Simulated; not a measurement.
## Rhombohedral A7 Bi: properties by level of theory

Reference values: lattice constant a 4.533 Å (measured, low temperature, zero-point motion not removed, hexagonal setting; as tabulated in Arnaud et al. (2016), arXiv:1602.08959); lattice parameter c 11.796 Å (measured, low temperature, zero-point motion not removed, hexagonal setting; as tabulated in Arnaud et al. (2016), arXiv:1602.08959); cohesive energy 2.18 eV/atom (measured, 0 K, copied from a table, unchecked, 0 K, 1 atm; zero-point vibration energy not added; as tabulated in Kittel's textbook).

```json
[
 {"level (code)": "PBE-D4", "lattice parameter a (Å)": "4.531", "c axis length (Å)": "___", "cohesive energy (eV/atom)": "3.02", "band gap (eV)": "0.00"},
 {"level (code)": "PBEsol-D3(BJ)", "lattice parameter a (Å)": "___", "c axis length (Å)": "11.283", "cohesive energy (eV/atom)": "3.39", "band gap (eV)": "0.00"},
 {"level (code)": "LC-ωPBE", "lattice parameter a (Å)": "___", "c axis length (Å)": "___", "cohesive energy (eV/atom)": "___", "band gap (eV)": "___"},
 {"level (code)": "PBE0-D3(BJ)", "lattice parameter a (Å)": "___", "c axis length (Å)": "11.813", "cohesive energy (eV/atom)": "2.80", "band gap (eV)": "0.00"}
]
```

Problem. What belongs in the gaps?

Solution. 
- PBE-D4, c axis length (Å): 11.648
- PBEsol-D3(BJ), lattice parameter a (Å): 4.472
- LC-ωPBE, lattice parameter a (Å): 4.353
- LC-ωPBE, c axis length (Å): 13.279
- LC-ωPBE, cohesive energy (eV/atom): 1.84
- LC-ωPBE, band gap (eV): 1.63
- PBE0-D3(BJ), lattice parameter a (Å): 4.454

Differences from the reference values (errors of the level alone only where the reference is corrected to a static lattice):

```json
[
 {"level": "PBE-D4", "lattice constant a (%)": "-0.04", "lattice parameter c (%)": "-1.25"},
 {"level": "PBEsol-D3(BJ)", "lattice constant a (%)": "-1.35", "lattice parameter c (%)": "-4.35"},
 {"level": "LC-ωPBE", "lattice constant a (%)": "-3.97", "lattice parameter c (%)": "+12.6"},
 {"level": "PBE0-D3(BJ)", "lattice constant a (%)": "-1.74", "lattice parameter c (%)": "+0.14"}
]
```

Nearest: lattice constant a, not ranked (one source); lattice parameter c, not ranked (one source).

Computed values are for a static lattice. Levels without +SOC have no spin–orbit coupling; where heavier elements are present it shifts gaps, mostly down, and can invert bands. A gap of zero means that the bands touch or overlap; how far they overlap is not shown.  LC-ωPBE: the cell comes from a level without a dispersion term, which matters for the spacing of layers, chains or molecules. Each level is taken at its own relaxed cell. Cutoffs and k meshes differ between the levels. The program's density-functional and Hartree–Fock values are scalar-relativistic unless marked +SOC, with PAW data made under PBE.

Caveats: the cell comes from a level without a dispersion term, which matters for the spacing of layers, chains or molecules (LC-ωPBE). The program's density-functional and Hartree–Fock values are scalar-relativistic unless marked +SOC, with PAW data made under PBE.

Differences are worked out from the printed values.

Free atoms are spin-polarised, in the lowest state found; at levels without +SOC their spin–orbit coupling is left out.

Computed values are for the static lattice.
